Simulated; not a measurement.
Problem. GeO₂ (rutile, space group No. 136) is relaxed with plane-wave PAW r²SCAN. What lattice parameters of the conventional cell result?

Solution. a = 4.412 Å, c = 2.871 Å.

Problem. Give the free coordinates with the occupied sites.

Solution. In one choice of origin and axes:

| atom | site | symmetry | x | y | z |
|---|---|---|---|---|---|
| Ge | 2a | m.mm | 0.0000 | 0.0000 | 0.0000 |
| O | 4f | m.2m | 0.3060 | 0.3060 | 0.0000 |

Problem. Is it a metal or does it have a gap at this level?

Solution. A gap of 2.49 eV, direct.

Measured, for comparison: gap (eV) 4.68 [direct (forbidden), UV absorption; temperature not stated; as given in Kelsey A. Mengle, Sieun Chae, Emmanouil Kioupakis, Journal of Applied Physics (2019), arXiv:1905.10301] against 2.49 (no spin–orbit coupling); a (Å) 4.397 [temperature not stated; as given in Shoichiro Saito, Tomoya Ono, Japanese Journal of Applied Physics (2011), arXiv:1008.4998] against 4.412; c (Å) 2.862 [room temperature; as given in Zenji Hiroi, Progress in Solid State Chemistry (2015), arXiv:1503.02262] against 2.871. The calculation is for a static lattice.

Space group P4_2/mnm (rutile). Symmetry was held in the r²SCAN relaxation. Scalar-relativistic: spin–orbit coupling is off unless named, which matters more the heavier the elements.

Potentials: the earlier of the program's two PAW sets. The files were generated under PBE; for other functionals the program regenerates the frozen cores, and for LDA and PBEsol the local potential too.
